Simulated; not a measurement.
# N2 (singlet): one geometry, many settings at distance N1–N2 = 2.972 Å

Aim: run N2 (singlet) at one geometry under a spread of methods and options, and see what each costs and gives.

The runs use an electronic-structure code, Gaussian basis; the settings change from run to run.

23 further runs of the same task are left out: 15 that didn't finish, 8 set aside as unsound or not needed.

## (1) What is computed

The geometry derives from a PBE0/def2-TZVP stationary point (not a proven minimum). One bond is set to the value named and the two fragments are kept rigid.

2 atoms, charge 0, spin multiplicity 1.

Atoms are counted from 1 here; the program's logs count them from 0.

No contacts short enough for the rule that draws bonds.

## (2) HF/STO-3G

The input, in.yaml:

```yaml
crystal:
  periodic: [false, false, false]
  atoms:
    - {symbol: N, position_ang: [0.000000, 0.000000, 0.000000]}
    - {symbol: N, position_ang: [0.000000, 0.000000, 2.972000]}
basis:
  gaussian: {orbitals: STO-3G}
magnetization: {spin_polarized: false}
hamiltonian: {xc: hf, pseudopotentials: {relativity: none}}
accuracy: high
output: {orbitals: {seedname: orbitals}}
```

On the command line:

```bash
> dft run in.yaml --threads 1 --pin off --events-out ev --progress --plain --max-ram 2393MiB
```

The log of the run:

```text
Functional definition: HF
  name "HF"
  cite "Fock, Z. Phys. 61, 126 (1930) doi:10.1007/BF01340294"
  parent pbe
  exchange = exact_x
  correlation = 0
143 factors; integrals over basis functions are off by at most 4.6e-9 eV
mean field evaluation 1: about -2897.5982 eV, gradient 1.6e0 eV
mean field evaluation 2: about -2897.5972 eV, gradient 1.6e0 eV
mean field evaluation 4: about -2897.6136 eV, gradient 6.8e-3 eV
mean field evaluation 8: about -2897.6136 eV, gradient 7.8e-5 eV
mean field evaluation 16: about -2899.3571 eV, gradient 1.1e1 eV
mean field evaluation 32: about -2906.7533 eV, gradient 1.8e-1 eV
mean field evaluation 64: about -2907.7554 eV, gradient 2.3e-2 eV
mean field evaluation 96: about -2890.8950 eV, gradient 6.2e1 eV
mean field evaluation 128: about -2907.7679 eV, gradient 6.6e-2 eV
mean field -2907.77158258 eV, -106.8586347013 hartree, gradient 2.4e-8 eV, S^2 0.000000; 9 other end points of the search recorded, 0 dependent functions left out
reference -2907.77158258 eV, -106.8586347013 hartree; 7, 7 occupied and 3, 3 virtual orbitals, 143 factors
Total energy: -2907.77158258 eV, -106.8586347013 hartree
```

Run time: 0.12 s. Hardware: 1 thread of Arm Neoverse V1, shared host.

## (3) BCCD(T) on UHF/6-31G

The input, in.yaml:

```yaml
crystal:
  periodic: [false, false, false]
  atoms:
    - {symbol: N, position_ang: [0.000000, 0.000000, 0.000000]}
    - {symbol: N, position_ang: [0.000000, 0.000000, 2.972000]}
basis:
  gaussian: {orbitals: 6-31G}
magnetization: {spin_polarized: true, initial_magnetization: 0}
correlation: {method: bccd_t, electrons: outside_noble_gas}
```

Launched as before.

The log of the run, cut to the lines that bear on the results:

```text
Functional definition: HF
  name "HF"
  cite "Fock, Z. Phys. 61, 126 (1930) doi:10.1007/BF01340294"
  parent pbe
[...]
264 factors; integrals over basis functions are off by at most 2.1e-4 eV
[...]
mean field -2959.77377942 eV, -108.7696801868 hartree, gradient 7.7e-6 eV, S^2 3.000152; 13 other end points of the search recorded, 0 dependent functions left out
determinant -2959.77377942 eV, -108.7696801868 hartree, with singles and doubles -2961.63695925 eV, -108.8381507826 hartree
determinant -2955.82428866 eV, -108.6245390785 hartree, with singles and doubles -2960.52712113 eV, -108.7973649841 hartree
determinant -2950.84160226 eV, -108.4414287309 hartree, with singles and doubles -2957.21119407 eV, -108.6755069125 hartree
determinant -2949.31833357 eV, -108.3854496388 hartree, with singles and doubles -2956.50754713 eV, -108.6496483643 hartree
determinant -2949.31297217 eV, -108.3852526110 hartree, with singles and doubles -2956.13343738 eV, -108.6359000846 hartree
determinant -2949.18765122 eV, -108.3806471513 hartree, with singles and doubles -2955.19157393 eV, -108.6012872411 hartree
2 core orbitals not correlated: weight in the atoms' cores, before any rotation towards them, 1.000 or more for the frozen orbitals, at most 0.000 for the correlated occupied ones
reference -2959.77377942 eV, -108.7696801868 hartree; 5, 5 occupied and 11, 11 virtual orbitals, 264 factors
second order -1.46868178 eV of doubles, -0.00000000 eV of singles
cycle   1  -1.86189190 eV  change    1.3e-3 eV  update   1.9e-3
[...]
cycle  14  -1.86148280 eV  change    4.7e-6 eV  update   6.2e-6
perturbative correction -0.01197720 eV, -0.0004401539 hartree
Total energy: -2961.64723942 eV, -108.8385285720 hartree
```

Wall time 1 s (1 thread of Arm Neoverse V1, shared host).

From the report: ⟨S²⟩ of the determinant 3.000 (pure singlet: 0.00); correlation -1.8735 eV; largest double amplitude 0.04. The determinant is far from a pure spin state, so its energy mixes those of several spin states (harmless only where they are near-degenerate, as at dissociation).

## (4) BCCD(T) on RHF/6-31G

in.yaml: that of step 3 with these lines changed.

```diff
@@ -7,3 +7,5 @@
   gaussian: {orbitals: 6-31G}
-magnetization: {spin_polarized: true, initial_magnetization: 0}
+magnetization: {spin_polarized: false}
 correlation: {method: bccd_t, electrons: outside_noble_gas}
+scf: {lower_state_search: light}
+output: {forces: true}
```

Same command.

The log of the run, cut to the lines that bear on the results:

```text
Functional definition: HF
  name "HF"
  cite "Fock, Z. Phys. 61, 126 (1930) doi:10.1007/BF01340294"
  parent pbe
[...]
264 factors; integrals over basis functions are off by at most 2.1e-4 eV
[...]
mean field -2946.99932650 eV, -108.3002277010 hartree, gradient 6.3e-7 eV, S^2 0.000000; 23 other end points of the search recorded, 0 dependent functions left out; unrestricted orbitals would lower it
[...]
determinant -2946.99932650 eV, -108.3002277010 hartree, with singles and doubles -2954.15743450 eV, -108.5632833180 hartree
determinant -2946.96050522 eV, -108.2988010454 hartree, with singles and doubles -2954.11014137 eV, -108.5615453275 hartree
determinant -2945.46487133 eV, -108.2438375137 hartree, with singles and doubles -2953.42391041 eV, -108.5363268051 hartree
determinant -2945.34619161 eV, -108.2394761143 hartree, with singles and doubles -2953.28738369 eV, -108.5313095407 hartree
[...]
unrestricted determinant -2959.77377941 eV, -108.7696801868 hartree, S^2 3.0002
2 core orbitals not correlated: weight in the atoms' cores, before any rotation towards them, 1.000 or more for the frozen orbitals, at most 0.000 for the correlated occupied ones
reference -2938.50307061 eV, -107.9879960558 hartree; 5, 5 occupied and 11, 11 virtual orbitals, 264 factors
second order -48.94966253 eV of doubles, -0.00000000 eV of singles
cycle   1  -12.92187205 eV  change     2.6e0 eV  update   2.0e-1
[...]
cycle  38  -27.43369073 eV  change   -2.4e-6 eV  update   1.7e-7
perturbative correction -7.63426549 eV, -0.2805540821 hartree
WARN: the results are in doubt because among natural orbitals full CI differs from the method by +5.949 eV
[...]
Total energy: -2973.57102683 eV, -109.2767196771 hartree
Atom 0 at     0.000000     0.000000     0.000000 Å, force     0.000000    -0.000000    -1.685239 eV/Å
Atom 1 at     0.000000     0.000000     2.972000 Å, force    -0.000000    -0.000000     1.685239 eV/Å
Dipole moment:     0.000000     0.000000     0.000000 e Å
In doubt: among natural orbitals full CI differs from the method by +5.949 eV
```

Run time: 1.3 s. Hardware: 1 thread of Arm Neoverse V1, shared host.

From the report: correlation -35.0680 eV; largest double amplitude 0.95. The program marks this result as in doubt; its last lines say why.

## (5) CCSD on RHF/def2-TZVP

The input, in.yaml:

```yaml
crystal:
  periodic: [false, false, false]
  atoms:
    - {symbol: N, position_ang: [0.000000, 0.000000, 0.000000]}
    - {symbol: N, position_ang: [0.000000, 0.000000, 2.972000]}
basis:
  gaussian: {orbitals: def2-TZVP}
magnetization: {spin_polarized: false}
correlation: {method: ccsd, electrons: outside_noble_gas}
scf: {lower_state_search: light}
```

Same command.

The log of the run, cut to the lines that bear on the results:

```text
Functional definition: HF
  name "HF"
  cite "Fock, Z. Phys. 61, 126 (1930) doi:10.1007/BF01340294"
  parent pbe
[...]
382 factors; integrals over basis functions are off by at most 9.8e-4 eV
[...]
mean field -2948.21601693 eV, -108.3449402497 hartree, gradient 6.9e-6 eV, S^2 0.000000; 24 other end points of the search recorded, 0 dependent functions left out; unrestricted orbitals would lower it
[...]
determinant -2948.21601693 eV, -108.3449402497 hartree, with singles and doubles -2959.93498638 eV, -108.7756044336 hartree
determinant -2948.17395351 eV, -108.3433944473 hartree, with singles and doubles -2959.88329578 eV, -108.7737048391 hartree
determinant -2946.75280553 eV, -108.2911682224 hartree, with singles and doubles -2958.49493322 eV, -108.7226834560 hartree
determinant -2946.63153701 eV, -108.2867116867 hartree, with singles and doubles -2958.37181812 eV, -108.7181590596 hartree
[...]
determinant -2948.17395351 eV, -108.3433944473 hartree, with singles and doubles -2960.11220702 eV, -108.7821171718 hartree
determinant -2939.89809529 eV, -108.0392622676 hartree, with singles and doubles -2966.84175718 eV, -109.0294235788 hartree
unrestricted determinant -2960.72931089 eV, -108.8047953207 hartree, S^2 3.0061
2 core orbitals not correlated: weight in the atoms' cores, before any rotation towards them, 1.000 or more for the frozen orbitals, at most 0.000 for the correlated occupied ones
reference -2939.89809529 eV, -108.0392622676 hartree; 5, 5 occupied and 55, 55 virtual orbitals, 382 factors
second order -50.59674765 eV of doubles, -0.00000000 eV of singles
cycle   1  -15.67840430 eV  change     3.0e0 eV  update   2.5e-1
[...]
cycle  45  -26.94365630 eV  change    1.2e-5 eV  update   5.4e-7
WARN: the results are in doubt because among natural orbitals full CI differs from the method by +4.775 eV
Total energy: -2966.84175159 eV, -109.0294233734 hartree
In doubt: among natural orbitals full CI differs from the method by +4.775 eV
```

Run time: 8 s. Hardware: 1 thread of Arm Neoverse V1, shared host.

From the report: correlation -26.9437 eV; T1 0.073; largest double amplitude 0.82. The program marks this result as in doubt; its last lines say why.

## (6) CCSD(T)/6-31G

The input, in.yaml:

```yaml
crystal:
  periodic: [false, false, false]
  atoms:
    - {symbol: N, position_ang: [0.000000, 0.000000, 0.000000]}
    - {symbol: N, position_ang: [0.000000, 0.000000, 2.972000]}
basis:
  gaussian: {orbitals: 6-31G}
magnetization: {spin_polarized: false}
hamiltonian: {xc: {name: B3LYP}}
correlation: {method: ccsd_t, electrons: outside_noble_gas}
```

Same command.

The log of the run, cut to the lines that bear on the results:

```text
Functional definition: B3LYP
  name "B3LYP"
  cite "Stephens, Devlin, Chabalowski & Frisch, J. Phys. Chem. 98, 11623 (1994) doi:10.1021/j100096a001"
  cite "Becke, Phys. Rev. A 38, 3098 (1988) doi:10.1103/PhysRevA.38.3098"
  cite "Lee, Yang & Parr, Phys. Rev. B 37, 785 (1988) doi:10.1103/PhysRevB.37.785"
  cite "Vosko, Wilk & Nusair, Can. J. Phys. 58, 1200 (1980) doi:10.1139/p80-159"
[...]
264 factors; integrals over basis functions are off by at most 2.1e-4 eV
[...]
mean field -2963.41151133 eV, -108.9033643690 hartree, gradient 1.0e-6 eV, S^2 0.000000; 14 other end points of the search recorded, 0 dependent functions left out; unrestricted orbitals would lower it
[...]
unrestricted determinant -2955.80020157 eV, -108.6236538942 hartree, S^2 2.9883
2 core orbitals not correlated: weight in the atoms' cores, before any rotation towards them, 1.000 or more for the frozen orbitals, at most 0.000 for the correlated occupied ones
reference -2946.35347495 eV, -108.2764930945 hartree; 5, 5 occupied and 11, 11 virtual orbitals, 264 factors
second order -7.84114812 eV of doubles, -0.46170273 eV of singles
cycle   1  -5.89730553 eV  change    -1.4e0 eV  update   1.3e-1
[...]
cycle  36  -8.87377271 eV  change   -5.5e-6 eV  update   1.4e-6
perturbative correction -0.90346099 eV, -0.0332015792 hartree
WARN: the results are in doubt because among natural orbitals the method converges to other amplitudes
Total energy: -2956.13070866 eV, -108.6357998058 hartree
In doubt: among natural orbitals the method converges to other amplitudes
```

Run time: 1.6 s. Hardware: 1 thread of Arm Neoverse V1, shared host.

From the report: correlation -9.7772 eV; T1 0.038; largest double amplitude 0.71. The orbitals are Kohn-Sham ones, so correlation energy and T1 don't compare with those on Hartree-Fock orbitals. The program marks this result as in doubt; its last lines say why.

## (7) BCCD(T)/6-31++G**

The input, in.yaml:

```yaml
crystal:
  periodic: [false, false, false]
  atoms:
    - {symbol: N, position_ang: [0.000000, 0.000000, 0.000000]}
    - {symbol: N, position_ang: [0.000000, 0.000000, 2.972000]}
basis:
  gaussian: {orbitals: "6-31++G**"}
magnetization: {spin_polarized: true, initial_magnetization: 0}
hamiltonian: {xc: {name: r2SCAN}}
correlation: {method: bccd_t, electrons: all}
```

Same command.

The log of the run, cut to the lines that bear on the results:

```text
Functional definition: r2SCAN
  name "r2SCAN"
  cite "Furness, Kaplan, Ning, Perdew & Sun, J. Phys. Chem. Lett. 11, 8208 (2020) doi:10.1021/acs.jpclett.0c02405"
  cite "Furness, Kaplan, Ning, Perdew & Sun, J. Phys. Chem. Lett. 11, 9248 (2020) doi:10.1021/acs.jpclett.0c03077"
  parent r2scan
[...]
346 factors; integrals over basis functions are off by at most 5.3e-4 eV
[...]
mean field -2969.57441447 eV, -109.1298468819 hartree, gradient 8.6e-7 eV, S^2 2.968568; 11 other end points of the search recorded, 0 dependent functions left out
reference -2959.70339633 eV, -108.7670936560 hartree; 7, 7 occupied and 31, 31 virtual orbitals, 346 factors
second order -4.19496050 eV of doubles, -0.11517551 eV of singles
cycle   1  -4.97067652 eV  change   -6.6e-1 eV  update   4.2e-2
[...]
cycle  14  -5.16031653 eV  change    3.4e-6 eV  update   9.4e-6
perturbative correction -0.05006886 eV, -0.0018399965 hartree
WARN: the results are in doubt because among natural orbitals the method converges to other amplitudes
Total energy: -2964.91378171 eV, -108.9585717872 hartree
In doubt: among natural orbitals the method converges to other amplitudes
```

It took 17 s on 1 thread of Arm Neoverse V1, shared host.

From the report: ⟨S²⟩ of the determinant 2.969 (pure singlet: 0.00); correlation -5.2104 eV; largest double amplitude 0.03. The determinant is far from a pure spin state, so its energy mixes those of several spin states (harmless only where they are near-degenerate, as at dissociation). The program marks this result as in doubt; its last lines say why.

## (8) CCSD(T) on UHF/def2-SVPD

The input, in.yaml:

```yaml
crystal:
  periodic: [false, false, false]
  atoms:
    - {symbol: N, position_ang: [0.000000, 0.000000, 0.000000]}
    - {symbol: N, position_ang: [0.000000, 0.000000, 2.972000]}
basis:
  gaussian: {orbitals: def2-SVPD}
magnetization: {spin_polarized: true, initial_magnetization: 0}
correlation: {method: ccsd_t, electrons: outside_noble_gas}
```

The command is unchanged.

The log of the run, cut to the lines that bear on the results:

```text
Functional definition: HF
  name "HF"
  cite "Fock, Z. Phys. 61, 126 (1930) doi:10.1007/BF01340294"
  parent pbe
[...]
388 factors; integrals over basis functions are off by at most 6.7e-4 eV
[...]
mean field -2957.17604480 eV, -108.6742152004 hartree, gradient 1.8e-6 eV, S^2 3.008926; 18 other end points of the search recorded, 0 dependent functions left out
determinant -2957.17604480 eV, -108.6742152004 hartree, with singles and doubles -2962.12471447 eV, -108.8560754564 hartree
determinant -2953.88498071 eV, -108.5532708261 hartree, with singles and doubles -2960.12742426 eV, -108.7826763950 hartree
determinant -2953.86097390 eV, -108.5523885918 hartree, with singles and doubles -2960.15873342 eV, -108.7838269854 hartree
determinant -2953.85646680 eV, -108.5522229589 hartree, with singles and doubles -2960.14667962 eV, -108.7833840166 hartree
[...]
determinant -2947.17848350 eV, -108.3068115994 hartree, with singles and doubles -2956.80903960 eV, -108.6607280081 hartree
determinant -2946.93363112 eV, -108.2978134402 hartree, with singles and doubles -2956.32906473 eV, -108.6430892571 hartree
determinant -2935.77789622 eV, -107.8878477442 hartree, with singles and doubles -2953.39766577 eV, -108.5353623324 hartree
2 core orbitals not correlated: weight in the atoms' cores, before any rotation towards them, 1.000 or more for the frozen orbitals, at most 0.000 for the correlated occupied ones
reference -2957.17604480 eV, -108.6742152004 hartree; 5, 5 occupied and 33, 33 virtual orbitals, 388 factors
second order -4.09261781 eV of doubles, -0.00000000 eV of singles
cycle   1  -4.97225309 eV  change   -2.6e-1 eV  update   1.7e-2
[...]
cycle  14  -5.00452569 eV  change    2.0e-7 eV  update   8.4e-6
perturbative correction -0.06924804 eV, -0.0025448184 hartree
Total energy: -2962.24981853 eV, -108.8606729459 hartree
```

It took 4 s on 1 thread of Arm Neoverse V1, shared host.

From the report: ⟨S²⟩ of the determinant 3.009 (pure singlet: 0.00); correlation -5.0738 eV; T1 0.007; largest double amplitude 0.03. The determinant is far from a pure spin state, so its energy mixes those of several spin states (harmless only where they are near-degenerate, as at dissociation).

## (9) BCCD/6-31G

The input, in.yaml:

```yaml
crystal:
  periodic: [false, false, false]
  atoms:
    - {symbol: N, position_ang: [0.000000, 0.000000, 0.000000]}
    - {symbol: N, position_ang: [0.000000, 0.000000, 2.972000]}
basis:
  gaussian: {orbitals: 6-31G}
magnetization: {spin_polarized: false}
hamiltonian: {xc: {name: r2SCAN}}
correlation: {method: bccd, electrons: outside_noble_gas}
output: {forces: true}
```

The command is unchanged.

The log of the run, cut to the lines that bear on the results:

```text
Functional definition: r2SCAN
  name "r2SCAN"
  cite "Furness, Kaplan, Ning, Perdew & Sun, J. Phys. Chem. Lett. 11, 8208 (2020) doi:10.1021/acs.jpclett.0c02405"
  cite "Furness, Kaplan, Ning, Perdew & Sun, J. Phys. Chem. Lett. 11, 9248 (2020) doi:10.1021/acs.jpclett.0c03077"
  parent r2scan
[...]
264 factors; integrals over basis functions are off by at most 2.1e-4 eV
[...]
mean field -2962.06131982 eV, -108.8537457460 hartree, gradient 6.0e-7 eV, S^2 0.000000; 13 other end points of the search recorded, 0 dependent functions left out; unrestricted orbitals would lower it
unrestricted determinant -2955.80020148 eV, -108.6236538909 hartree, S^2 2.9883
2 core orbitals not correlated: weight in the atoms' cores, before any rotation towards them, 1.000 or more for the frozen orbitals, at most 0.000 for the correlated occupied ones
reference -2937.83566761 eV, -107.9634694480 hartree; 5, 5 occupied and 11, 11 virtual orbitals, 264 factors
second order -54.31516939 eV of doubles, -0.71344637 eV of singles
cycle   1  -13.38717571 eV  change     4.0e0 eV  update   2.0e-1
[...]
cycle  41  -28.08351094 eV  change    1.5e-7 eV  update   1.7e-8
WARN: the results are in doubt because among natural orbitals full CI differs from the method by +4.905 eV
[...]
Total energy: -2965.91917855 eV, -108.9955194394 hartree
Atom 0 at     0.000000     0.000000     0.000000 Å, force    -0.000000    -0.000000    -0.505694 eV/Å
Atom 1 at     0.000000     0.000000     2.972000 Å, force    -0.000000    -0.000000     0.505694 eV/Å
Dipole moment:    -0.000000    -0.000000     0.000000 e Å
In doubt: among natural orbitals full CI differs from the method by +4.905 eV
```

Run time: 3.3 s. Hardware: 1 thread of Arm Neoverse V1, shared host.

From the report: correlation -28.0835 eV; largest double amplitude 0.94. The program marks this result as in doubt; its last lines say why.

## (10) MP2 on UHF/def2-mTZVP

The input, in.yaml:

```yaml
crystal:
  periodic: [false, false, false]
  atoms:
    - {symbol: N, position_ang: [0.000000, 0.000000, 0.000000]}
    - {symbol: N, position_ang: [0.000000, 0.000000, 2.972000]}
basis:
  gaussian: {orbitals: def2-mTZVP, fitting: {mean_field: def2-universal-jkfit}}
magnetization: {spin_polarized: true, initial_magnetization: 0}
correlation: {method: mp2, electrons: all}
accuracy: high
scf: {lower_state_search: full}
```

The command is unchanged.

The log of the run, cut to the lines that bear on the results:

```text
Functional definition: HF
  name "HF"
  cite "Fock, Z. Phys. 61, 126 (1930) doi:10.1007/BF01340294"
  parent pbe
[...]
154 factors; integrals over basis functions are off by at most 4.1e-1 eV
[...]
mean field -2960.72880202 eV, -108.8047766203 hartree, gradient 6.6e-9 eV, S^2 3.006093; 16 other end points of the search recorded, 0 dependent functions left out
reference -2960.72880202 eV, -108.8047766203 hartree; 7, 7 occupied and 31, 31 virtual orbitals, 154 factors
second order -5.11155215 eV of doubles, -0.00000000 eV of singles
Total energy: -2965.84035417 eV, -108.9926226971 hartree
```

It took 0.81 s on 1 thread of Arm Neoverse V1, shared host.

From the report: ⟨S²⟩ of the determinant 3.006 (pure singlet: 0.00). The determinant is far from a pure spin state, so its energy mixes those of several spin states (harmless only where they are near-degenerate, as at dissociation).

## (11) All runs side by side

Where basis and cores are those of an earlier FCI/6-31G run (-2961.6633 eV), and the state is the same kind, the miss against it is given. † marks a result that the program doubts.

```csv
level,correlated,functions,energy (eV),from FCI (meV),time
HF/STO-3G,,10,-2907.7716,,0.12 s
BCCD(T) on UHF/6-31G,outside noble gas,18,-2961.6472,16.1,1 s
BCCD(T) on RHF/6-31G †,outside noble gas,18,-2973.5710,-11907.7,1.3 s
CCSD on RHF/def2-TZVP †,outside noble gas,62,-2966.8418,,8 s
CCSD(T)/6-31G (on B3LYP orbitals) †,outside noble gas,18,-2956.1307,5532.6,1.6 s
BCCD(T)/6-31++G** (on r2SCAN orbitals) †,all,38,-2964.9138,,17 s
CCSD(T) on UHF/def2-SVPD,outside noble gas,40,-2962.2498,,4 s
BCCD/6-31G (on r2SCAN orbitals) †,outside noble gas,18,-2965.9192,-4255.9,3.3 s
MP2 on UHF/def2-mTZVP,all,38,-2965.8404,,0.81 s
```

## (12) Results

| quantity | value |
| --- | --- |
| runs | 9 |
| quickest | HF/STO-3G, 0.12 s |
| slowest | BCCD(T)/6-31++G** (on r2SCAN orbitals) †, 17 s |

In words: Total energies in different bases, with other cores or another treatment of relativity can't be set against each other. BCCD(T)/6-31++G** (on r2SCAN orbitals) † took 142 times as long as HF/STO-3G; the jobs differ in more than the method. Among the correlated runs with a miss given, it spans -11908 to +5533 meV. Cores frozen from Kohn-Sham orbitals shift the total energy.
